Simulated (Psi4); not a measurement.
**r2SCAN/def2-TZVPP run of H2CO (formaldehyde)**

What is the vertical ionisation energy of H2CO (formaldehyde) at r2SCAN/def2-TZVPP? 

The calculation is run with Psi4 1.11.

**Experimental background.**

NIST CCCBDB quotes, for the gas: vertical ionisation energy 10.88 eV; dipole moment 2.33 D.

The results are compared with them further down.

## 1. Starting point

H2CO: 4 atoms, total charge 0, spin state singlet. SMILES: `C=O`. The coordinates come from a PBE0-D4/def2-TZVP relaxation.

Bond lengths: C1–O2 1.195 Å, C1–H3 1.109 Å, C1–H4 1.109 Å. Angles: O2–C1–H3 122.0°, O2–C1–H4 122.0°, H3–C1–H4 116.0°.

## 2. A single-point energy at r2SCAN/def2-TZVPP

The input, calc.in:

```
memory 1.6 GB

molecule {
  C     -0.002800    -0.002200    -0.003300
  O      0.692000     0.544400     0.801300
  H     -0.544800     0.559700    -0.790500
  H     -0.144300    -1.101900    -0.007500
  symmetry c1
}

set {
  basis def2-TZVPP
  puream true
  e_convergence 1e-09
  d_convergence 1e-08
  scf_type pk
  dft_radial_points 99
  dft_spherical_points 590
}

energy_value, wavefunction = energy('r2scan', return_wfn=True)
oeprop(wavefunction, 'WIBERG_LOWDIN_INDICES', 'QUADRUPOLE', 'DIPOLE')
print_variables()
```

The run is started by

```
$ psi4 -n 1 calc.in calc.out
```

calc.out:

```text
[...]
  Running in c1 symmetry.
[...]
  Nuclear repulsion =   31.458073186441517
[...]
  Multiplicity = 1
[...]
  Nalpha       = 8
  Nbeta        = 8
[...]
    Number of basis functions: 90
[...]
   @RKS iter   1:  -114.34883907352352   -3.03772e-01   6.42346e-03 ADIIS/DIIS
[...]
   @RKS iter  10:  -114.48629717362070   -1.62004e-12   1.41125e-09 DIIS
[...]
    Orbital Energies [Eh]
    ---------------------
    Doubly Occupied:
       1A    -18.972570     2A    -10.134297     3A     -1.033665
       4A     -0.605044     5A     -0.465400     6A     -0.421008
       7A     -0.382150     8A     -0.238845
[...]
  @RKS Final Energy:  -114.48629717362070
   => Energetics <=
    Nuclear Repulsion Energy =             31.4580731864415171
    One-Electron Energy =                -217.8490085763184538
    Two-Electron Energy =                  86.5605877615076906
    DFT Exchange-Correlation Energy =     -14.6559495452514472
    Empirical Dispersion Energy =           0.0000000000000000
    VV10 Nonlocal Energy =                  0.0000000000000000
    Total Energy =                       -114.4862971736206987
[...]
 Multipole Moments:
 ------------------------------------------------------------------------------------
     Multipole            Electronic (a.u.)      Nuclear  (a.u.)        Total (a.u.)
 ------------------------------------------------------------------------------------
 L = 1.  Multiply by 2.5417464519 to convert [e a0] to [Debye]
 Dipole X            :          0.7796602           -1.2903665           -0.5107063
 Dipole Y            :          0.6134933           -1.0152113           -0.4017181
 Dipole Z            :          0.9027771           -1.4941846           -0.5914076
 Magnitude           :                                                    0.8786132
 L = 2.  Multiply by 1.3450342976 to convert [e a0^2] to [Debye ang]
 Quadrupole XX       :        -18.3947000            9.7119151           -8.6827849
 Quadrupole XY       :         -6.2826062            6.2270580           -0.0555482
[...]
```

Wall time 18 s (1 thread of AMD EPYC 9B14 (Zen 4), shared host); peak memory 0.81 GiB.

## 3. The doublet cation: energy and forces at U-r2SCAN/def2-TZVPP

The input, input.inp:

```
memory 1.6 GB

molecule {
  1 2
  C     -0.002800    -0.002200    -0.003300
  O      0.692000     0.544400     0.801300
  H     -0.544800     0.559700    -0.790500
  H     -0.144300    -1.101900    -0.007500
  symmetry c1
}

set {
  reference uks
  puream true
  e_convergence 1e-09
  d_convergence 1e-08
  scf_type pk
  dft_radial_points 99
  dft_spherical_points 590
  maxiter 100
}

result, w = gradient("r2scan/def2-TZVPP", return_wfn=True)
oeprop(w, "MAYER_INDICES", "WIBERG_LOWDIN_INDICES", "QUADRUPOLE")
print_variables()
```

The run is started by

```
$ psi4 input.inp input.out -n 1
```

input.out, cut to the lines that bear on the results:

```text
[...]
  Running in c1 symmetry.
[...]
  Nuclear repulsion =   31.458073186441517
[...]
  Multiplicity = 2
[...]
  Nalpha       = 8
  Nbeta        = 7
[...]
    Number of basis functions: 90
[...]
   @UKS iter   1:  -114.06701202118167   -2.19453e-02   2.87454e-03 ADIIS/DIIS
[...]
   @UKS iter  12:  -114.09476418610052   -7.95808e-13   2.15233e-09 DIIS
[...]
   @S^2 Observed:                7.610360878E-01
[...]
  @UKS Final Energy:  -114.09476418610052
   => Energetics <=
    Nuclear Repulsion Energy =             31.4580731864415171
    One-Electron Energy =                -211.8280949009447056
    Two-Electron Energy =                  80.5722119462336082
    DFT Exchange-Correlation Energy =     -14.2969544178309373
    Empirical Dispersion Energy =           0.0000000000000000
    VV10 Nonlocal Energy =                  0.0000000000000000
    Total Energy =                       -114.0947641861005195
[...]
  -Total Gradient:
     Atom            X                  Y                   Z
    ------   -----------------  -----------------  -----------------
       1       -0.008235860573    -0.006437730498    -0.009552311814
       2        0.008809941360     0.006930864529     0.010204865626
       3        0.001442994031    -0.007139135879     0.003010009328
       4       -0.001915949802     0.006725558685    -0.003545457019
[...]
 Multipole Moments:
 ------------------------------------------------------------------------------------
     Multipole            Electronic (a.u.)      Nuclear  (a.u.)        Total (a.u.)
 ------------------------------------------------------------------------------------
 L = 1.  Multiply by 2.5417464519 to convert [e a0] to [Debye]
 Dipole X            :          0.4961100           -1.2903665           -0.7942566
 Dipole Y            :          0.3903196           -1.0152113           -0.6248917
 Dipole Z            :          0.5744516           -1.4941846           -0.9197330
 Magnitude           :                                                    1.3664706
 L = 2.  Multiply by 1.3450342976 to convert [e a0^2] to [Debye ang]
 Quadrupole XX       :        -15.7431656            9.7119151           -6.0312505
 Quadrupole XY       :         -5.7681545            6.2270580            0.4589035
[...]
```

Wall time 41 s (1 thread of AMD EPYC 9B14 (Zen 4), shared host); peak memory 0.81 GiB.

## 4. Outcome

Level: r2SCAN/def2-TZVPP.

| quantity | value |
| --- | --- |
| singlet H2CO: total energy | -114.48630 Eh |
| singlet H2CO: dipole moment | 2.23 D |
| singlet H2CO: HOMO energy | -6.50 eV |
| singlet H2CO: LUMO energy | -2.24 eV |
| singlet H2CO: HOMO–LUMO gap | 4.26 eV |
| doublet cation: total energy | -114.09476 Eh |
| doublet cation: HOMO energy (highest over α and β) | -17.94 eV |
| doublet cation: LUMO energy (lowest over α and β) | -14.67 eV |
| doublet cation: ⟨S²⟩ | 0.761 |
| doublet cation: largest force on an atom | 0.780 eV/Å |
| vertical ionisation energy (to the doublet cation) | 10.654 eV |

What this shows: The vertical ionisation energy comes to 10.65 eV (246 kcal/mol). −ε(HOMO) before ionisation, 6.50 eV, is 4.15 eV below this ionisation energy. The measured vertical value is 10.88 eV (NIST CCCBDB): this level is 0.23 eV (2.1 %) too low. At r2SCAN/def2-TZVPP: Experiment gives 2.33 D for the dipole moment (NIST CCCBDB), so the computed value is 0.10 D (4 %) too low.
